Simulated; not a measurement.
## Property card for Os

Os:
```cif
data_Os2
_chemical_formula_sum 'Os2'
_space_group_name_H-M_alt 'P 1'
_space_group_IT_number 1
_cell_length_a 2.75409
_cell_length_b 2.75409
_cell_length_c 4.34688
_cell_angle_alpha 90.000
_cell_angle_beta 90.000
_cell_angle_gamma 120.000
loop_
_space_group_symop_operation_xyz
  'x, y, z'
loop_
_atom_site_label
_atom_site_type_symbol
_atom_site_fract_x
_atom_site_fract_y
_atom_site_fract_z
_atom_site_occupancy
Os1 Os 0.33333 0.66667 0.25000 1
Os2 Os 0.66667 0.33333 0.75000 1
```

Space group P6_3/mmc (No. 194), hcp (Mg type); conventional cell a = b = 2.754 Å, c = 4.347 Å, α = β = 90.00°, γ = 120.00°.

Method: PBE (plane waves, PAW). The cell and atoms are relaxed at this level. Other levels are named where they apply.

Cell and energy:

```yaml
volume_per_atom: 14.28 Å³
density: 22.13 g/cm³
```

Electronic structure:

```yaml
electronic_character: metallic (no gap)
Density of states at the Fermi level: 0.62 states/eV per atom (mean over ±0.08 eV)
Gap with spin–orbit coupling: none (metallic)
```

Mechanics:

```yaml
Bulk modulus (Birch–Murnaghan fit): 397 GPa
Pressure derivative B′: 4.8
```

Measured values beside these (the calculation is for a static lattice, so differences also hold thermal and zero-point effects unless the basis says static lattice):

```tsv
quantity	measured	PBE	basis and source
V (Å³/atom)	13.85	14.28	static lattice; 0 K; as given in K. Lejaeghere, V. Van Speybroeck, G. Van Oost et al., Critical reviews in solid state and materials sciences (2013), arXiv:1204.2733
B₀ (GPa)	425	397	static lattice; 0 K; zero-point energy and finite temperature contributions removed; as given in Vázquez-Parga, Fernández-Martínez, Viñes, J. Chem. Theory Comput. (2023), doi:10.1021/acs.jctc.3c00612
```

The PBE relaxation kept the symmetry of its start. The run is not spin-polarised. Axis ratios of metals converge slowly with the k-mesh, so a and c are less sure than the volume. Scalar-relativistic: spin–orbit coupling is off unless named, which matters more the heavier the elements.

Potentials: the earlier of the program's two PAW sets.
